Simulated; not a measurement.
**Al³⁺ in [Ne]: an all-electron calculation**

Aim: the levels, the sizes of the orbitals and the parts of the energy of the aluminium ion Al3+.

The numbers are computed with a radial shooting solver on a logarithmic mesh, Libxc functionals (scalar-relativistic Kohn-Sham, MS2 meta-GGA, spin-polarised, spherical densities, finite nucleus), except any that are marked as measured or tabulated.

**1. The atom as given**

- element: aluminium (Z = 13)
- charge: +3
- electrons: 10
- configuration: [Ne]
- nuclear rms radius: 3.061 fm

Outer shells as boxes (Hund's rule):

Al³⁺
```
[He] core
2s [↑↓]
2p [↑↓][↑↓][↑↓]
```

**2. Self-consistent calculation**

The run's settings:

```text
Z 13
configuration [Ne]
relativity scalar-relativistic
functional ms2,regtpss
spin polarised
nucleus finite rms 3.061 fm
c 137.035999084
```

What does the calculation give?

As calculated:

| quantity | value |
| --- | --- |
| total energy | -240.87389 hartree |
| exchange-correlation share of it | 7.43 % |
| −T/E | 1.0020 |
| highest occupied level | 2p, -105.00 eV |
| most extended occupied level | 2s up, <r> = 0.619 bohr |
| radius at density 0.001 e/bohr³ | 1.97 bohr |
| maxima of the radial density | 2 |
| ionisation energy, NIST | 119.99 (exp.) eV |

**Reading.** The radial density shows 2 maxima for 2 occupied principal shells. The top level binds by 105.00 eV, 88 % of the NIST ionisation energy of 119.99 eV; the potential of a semilocal functional falls off too fast, so its top eigenvalue is too shallow. 

**Sources of the measured values.**

From NIST: ionisation energy of Al³⁺ 119.992 eV.

The run behind this took 0.06 s (wall time) on one thread (processor not recorded).
